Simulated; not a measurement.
InSb:
```
InSb
1.0
    0.00000     3.25946     3.25946
    3.25946     0.00000     3.25946
    3.25946     3.25946     0.00000
Sb In
1 1
Direct
  0.75000   0.75000   0.75000
  0.00000   0.00000   0.00000
```

Relaxed with PBEsol. Special points in fractions of this cell's reciprocal vectors: Γ (0.000, 0.000, 0.000); X (0.500, 0.000, 0.500); U (0.625, 0.250, 0.625); K (0.375, 0.375, 0.750); L (0.500, 0.500, 0.500); W (0.500, 0.250, 0.750).

### Question
List the band energies nearest the Fermi level at these points for PBEsol (plane waves, PAW).

### Answer
In eV from the Fermi level; about four levels below and three above (degenerate sets whole), none deeper than 8.9 eV; points with the same levels are listed once.

```json
[
 {"k": "Γ", "below": "-0.39 -0.02 -0.02 -0.02", "above": "2.93 2.93 2.93"},
 {"k": "X", "below": "-8.74 -5.87 -2.23 -2.23", "above": "1.27 1.28 8.02 8.02"},
 {"k": "U", "below": "-8.78 -5.74 -3.08 -1.89", "above": "1.55 3.61 6.14"},
 {"k": "L", "below": "-5.57 -1.00 -1.00", "above": "0.43 3.77 3.77"},
 {"k": "W", "below": "-8.71 -5.76 -2.82 -2.69", "above": "3.40 3.91 4.13"}
]
```

Space group F-43m (zinc blende). The cell was relaxed with PBEsol under the symmetry of its start. The measured gap is 0.26 eV (E0, Γ; static lattice; as given in arXiv:2302.06325), which this level misses. The Fermi level of a semimetal is unsure by some 0.05 eV on such meshes. Spin–orbit coupling is left out wherever it is not named.

Potentials: the later of the program's two PAW sets.
